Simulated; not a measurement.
# AlNH (quartet): correlated methods under varied settings at a displaced geometry (v1)

What do other methods and options give for AlNH (quartet) at this geometry, and how long do they take?

Program: an electronic-structure code, Gaussian basis. Level of theory: the settings change from run to run. These are calculated values, not measurements.

32 further runs of the same task are left out: 8 for a known fault of the program, 7 that didn't finish, 17 set aside as unsound or not needed.

**1. What is computed**

The geometry is a PBE0/def2-TZVP stationary point (not a proven minimum) with its atoms shifted at random (size 0.040 Å).

3 atoms, charge 0, spin multiplicity 4.

Atoms are counted from 1 here; the program's logs count them from 0.

Bond lengths: Al1–N2 1.928 Å, Al1–H3 1.626 Å. Angles: N2–Al1–H3 110.6°.

**2. MP2 on UHF/cc-pVDZ**

in.yaml reads:

```yaml
crystal:
  periodic: [false, false, false]
  atoms:
    - {symbol: Al, position_ang: [-0.000853, -0.100316, 0.622435]}
    - {symbol: N, position_ang: [-0.001686, 0.095729, -1.295886]}
    - {symbol: H, position_ang: [0.046278, 1.355087, 1.346149]}
basis:
  gaussian: {orbitals: cc-pVDZ, fitting: {mean_field: def2-universal-jkfit}}
magnetization: {spin_polarized: true, initial_magnetization: 3}
correlation: {method: mp2, electrons: outside_noble_gas}
```

Command:

```sh
dft run in.yaml --threads 1 --pin off --events-out ev --progress --plain --max-ram 2393MiB
```

The program printed:

```text
Functional definition: HF
  name "HF"
  cite "Fock, Z. Phys. 61, 126 (1930) doi:10.1007/BF01340294"
  parent pbe
  exchange = exact_x
  correlation = 0
223 factors; integrals over basis functions are off by at most 4.2e-1 eV
mean field evaluation 1: about -8076.7488 eV, gradient 8.5e0 eV
mean field evaluation 2: about -8077.5310 eV, gradient 3.1e0 eV
mean field evaluation 4: about -8077.7693 eV, gradient 7.3e-1 eV
mean field evaluation 8: about -8077.8146 eV, gradient 4.5e-2 eV
mean field evaluation 16: about -8077.6672 eV, gradient 2.2e0 eV
mean field evaluation 32: about -8076.5449 eV, gradient 3.0e0 eV
mean field -8077.81458523 eV, -296.8542106679 hartree, gradient 2.9e-6 eV, S^2 3.774020; 7 other end points of the search recorded, 0 dependent functions left out
6 core orbitals not correlated: weight in the atoms' cores, before any rotation towards them, 1.000 or more for the frozen orbitals, at most 0.000 for the correlated occupied ones
reference -8077.81458523 eV, -296.8542106679 hartree; 6, 3 occupied and 25, 28 virtual orbitals, 223 factors
second order -3.81022105 eV of doubles, -0.00000000 eV of singles
Total energy: -8081.62480628 eV, -296.9942337087 hartree
```

Wall time 0.33 s (1 thread of Arm Neoverse V1, shared host).

From the report: ⟨S²⟩ of the determinant 3.774 (pure quartet: 3.75).

**3. CCSDT(Q) on ROHF/STO-3G**

in.yaml reads:

```yaml
crystal:
  periodic: [false, false, false]
  atoms:
    - {symbol: Al, position_ang: [-0.000853, -0.100316, 0.622435]}
    - {symbol: N, position_ang: [-0.001686, 0.095729, -1.295886]}
    - {symbol: H, position_ang: [0.046278, 1.355087, 1.346149]}
basis:
  gaussian: {orbitals: STO-3G, fitting: {mean_field: def2-universal-jkfit}}
magnetization: {spin_polarized: false, initial_magnetization: 3}
correlation: {method: ccsdt_q, electrons: outside_noble_gas}
scf: {lower_state_search: off}
output: {forces: true}
```

Launched as before.

The program printed, cut to the lines that bear on the results:

```text
Functional definition: HF
  name "HF"
  cite "Fock, Z. Phys. 61, 126 (1930) doi:10.1007/BF01340294"
  parent pbe
[...]
223 factors; integrals over basis functions are off by at most 7.0e-3 eV
[...]
mean field -7979.23517861 eV, -293.2314842940 hartree, gradient 2.1e-6 eV, S^2 3.750000; 0 other end points of the search recorded, 0 dependent functions left out
6 core orbitals not correlated: weight in the atoms' cores, before any rotation towards them, 1.000 or more for the frozen orbitals, at most 0.000 for the correlated occupied ones
reference -7979.23517861 eV, -293.2314842940 hartree; 6, 3 occupied and 3, 6 virtual orbitals, 223 factors
second order -0.83360238 eV of doubles, -0.08386595 eV of singles
cycle   1  -1.20628255 eV  change   -2.8e-1 eV  update   6.5e-2
[...]
cycle  18  -1.48928198 eV  change   -7.0e-7 eV  update   8.1e-7
perturbative correction 0.00020438 eV, 0.0000075109 hartree
[...]
Total energy: -7980.72425620 eV, -293.2862068863 hartree
Atom 0 at    -0.000853    -0.100316     0.622435 Å, force     0.038586     1.127120     1.145929 eV/Å
Atom 1 at    -0.001686     0.095729    -1.295886 Å, force     0.002604     0.131664    -0.400375 eV/Å
Atom 2 at     0.046278     1.355087     1.346149 Å, force    -0.041190    -1.258784    -0.745554 eV/Å
Dipole moment:    -0.009647    -0.351470     0.312242 e Å
Checks for a lower state left out: starts, cluster_reference, orbital_swaps, neighbouring_geometries, increment
```

Run time: 3.4 s. Hardware: 1 thread of Arm Neoverse V1, shared host.

From the report: correlation -1.4891 eV; T1 0.033; largest double amplitude 0.07.

**4. CCSD on ROHF/cc-pVDZ**

in.yaml reads:

```yaml
crystal:
  periodic: [false, false, false]
  atoms:
    - {symbol: Al, position_ang: [-0.000853, -0.100316, 0.622435]}
    - {symbol: N, position_ang: [-0.001686, 0.095729, -1.295886]}
    - {symbol: H, position_ang: [0.046278, 1.355087, 1.346149]}
basis:
  gaussian: {orbitals: cc-pVDZ}
magnetization: {spin_polarized: false, initial_magnetization: 3}
correlation: {method: ccsd, electrons: all}
scf: {lower_state_search: light}
output: {forces: true}
```

Launched as before.

The program printed, cut to the lines that bear on the results:

```text
Functional definition: HF
  name "HF"
  cite "Fock, Z. Phys. 61, 126 (1930) doi:10.1007/BF01340294"
  parent pbe
[...]
360 factors; integrals over basis functions are off by at most 1.0e-3 eV
[...]
mean field -8077.61629445 eV, -296.8469236162 hartree, gradient 2.2e-6 eV, S^2 3.750000; 11 other end points of the search recorded, 0 dependent functions left out
[...]
determinant -8077.61629445 eV, -296.8469236162 hartree, with singles and doubles -8082.62432988 eV, -297.0309655236 hartree
determinant -8076.39268293 eV, -296.8019567220 hartree, with singles and doubles -8081.51923516 eV, -296.9903540418 hartree
determinant -8076.08887108 eV, -296.7907918426 hartree, with singles and doubles -8081.18857246 eV, -296.9782024115 hartree
determinant -8074.83436141 eV, -296.7446894626 hartree, with singles and doubles -8080.28875082 eV, -296.9451345762 hartree
reference -8077.61629445 eV, -296.8469236162 hartree; 12, 9 occupied and 25, 28 virtual orbitals, 360 factors
second order -4.08139027 eV of doubles, -0.11160687 eV of singles
cycle   1  -5.00887559 eV  change   -8.4e-4 eV  update   3.4e-3
[...]
cycle  14  -5.01293640 eV  change   -3.3e-7 eV  update   2.5e-7
[...]
Total energy: -8082.62923086 eV, -297.0311456311 hartree
Atom 0 at    -0.000853    -0.100316     0.622435 Å, force     0.006107     0.136711     0.539602 eV/Å
Atom 1 at    -0.001686     0.095729    -1.295886 Å, force    -0.001630     0.008192    -0.527852 eV/Å
Atom 2 at     0.046278     1.355087     1.346149 Å, force    -0.004478    -0.144903    -0.011749 eV/Å
Dipole moment:    -0.004667    -0.184858     0.278411 e Å
```

Wall time 6.5 s (1 thread of Arm Neoverse V1, shared host).

From the report: correlation -5.0129 eV; T1 0.023; largest double amplitude 0.04.

**5. CASSCF(7,8)/def2-SVP**

in.yaml reads:

```yaml
crystal:
  periodic: [false, false, false]
  atoms:
    - {symbol: Al, position_ang: [-0.000853, -0.100316, 0.622435]}
    - {symbol: N, position_ang: [-0.001686, 0.095729, -1.295886]}
    - {symbol: H, position_ang: [0.046278, 1.355087, 1.346149]}
basis:
  gaussian: {orbitals: def2-SVP}
magnetization: {spin_polarized: false, initial_magnetization: 3}
correlation: {active_space: {window: {electrons: 7, orbitals: 8}, states: [{multiplicity: 4, weights: [1, 1, 0.5, 0.5]}, {multiplicity: 6, weights: [1]}], root: 0}}
```

Launched as before.

The program printed:

```text
Functional definition: HF
  name "HF"
  cite "Fock, Z. Phys. 61, 126 (1930) doi:10.1007/BF01340294"
  parent pbe
  exchange = exact_x
  correlation = 0
618 factors; integrals over basis functions are off by at most 1.8e-7 eV
mean field evaluation 1: about -8073.0655 eV, gradient 9.6e0 eV
mean field evaluation 2: about -8073.0683 eV, gradient 9.6e0 eV
mean field evaluation 4: about -8074.0169 eV, gradient 2.0e0 eV
mean field evaluation 8: about -8074.0591 eV, gradient 2.1e-1 eV
mean field evaluation 16: about -8072.7430 eV, gradient 4.0e0 eV
mean field evaluation 32: about -8073.9547 eV, gradient 2.1e0 eV
mean field -8074.06384348 eV, -296.7163734510 hartree, gradient 1.9e-6 eV, S^2 3.750000; 9 other end points of the search recorded, 0 dependent functions left out
reference -8074.06384348 eV, -296.7163734510 hartree; 12, 9 occupied and 25, 28 virtual orbitals, 618 factors
state -8074.98010539 eV, -296.7500454550 hartree
state -8073.78524322 eV, -296.7061350802 hartree
state -8073.11305888 eV, -296.6814327612 hartree
state -8072.42622101 eV, -296.6561919353 hartree
state -8071.36610837 eV, -296.6172335143 hartree
Total energy: -8074.98010539 eV, -296.7500454550 hartree
```

Run time: 14 s. Hardware: 1 thread of Arm Neoverse V1, shared host.

From the report: 1,568 determinants; active occupations (of the averaged states) 1.96, 1.36, 1.21, 1.12, 0.88, 0.42, 0.03, 0.02.

**6. The runs in one table**

Where basis and cores are those of an earlier UCCSDT(Q)/cc-pVDZ run (-8082.5952 eV), and the state is the same kind, the miss against it is given.

| level | correlated | functions | energy (eV) | from UCCSDT(Q) (meV) | time |
| --- | --- | --- | --- | --- | --- |
| MP2 on UHF/cc-pVDZ | outside noble gas | 37 | -8081.6248 | 970.4 | 0.33 s |
| CCSDT(Q) on ROHF/STO-3G | outside noble gas | 15 | -7980.7243 |  | 3.4 s |
| CCSD on ROHF/cc-pVDZ | all | 37 | -8082.6292 |  | 6.5 s |
| CASSCF(7,8)/def2-SVP (lowest root of an average) |  | 37 | -8074.9801 |  | 14 s |

**7. Summary of results**

| quantity | value |
| --- | --- |
| runs | 4 |
| quickest | MP2 on UHF/cc-pVDZ, 0.33 s |
| slowest | CASSCF(7,8)/def2-SVP (lowest root of an average), 14 s |

Total energies in different bases, with other cores or another treatment of relativity can't be set against each other. CASSCF(7,8)/def2-SVP (lowest root of an average) took 43 times as long as MP2 on UHF/cc-pVDZ; the jobs differ in more than the method.
